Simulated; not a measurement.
### Question
Si2W (MoSi2 or CaC2 type, space group No. 139) is relaxed with DFT-PBE with PAW potentials. What lattice parameters of the conventional cell result?

### Answer
a = 3.229 Å, c = 7.868 Å.

### Question
Give the free coordinates with the occupied sites.

### Answer
In one choice of origin and axes:

| atom | site | symmetry | x | y | z |
|---|---|---|---|---|---|
| Si | 4e | 4mm | 0.0000 | 0.0000 | 0.3346 |
| W | 2a | 4/mmm | 0.0000 | 0.0000 | 0.0000 |

### Question
Is it a metal or does it have a gap at this level?

### Answer
No gap at this level.

Measured, for comparison: a (Å) 3.214 [temperature not stated; as given in Orest Pavlosiuk, Przemysław Wojciech Swatek, Jian-Ping Wang et al., Physical review. B. (2022), arXiv:2202.05362] against 3.229; c (Å) 7.831 [temperature not stated; as given in Orest Pavlosiuk, Przemysław Wojciech Swatek, Jian-Ping Wang et al., Physical review. B. (2022), arXiv:2202.05362] against 7.868. The calculation is for a static lattice.

Space group I4/mmm (MoSi2 or CaC2 type). The cell was relaxed with PBE under the symmetry of its start. No spin polarisation was allowed. Scalar-relativistic: spin–orbit coupling is off unless named, which matters more the heavier the elements.

Potentials: the earlier of the program's two PAW sets.
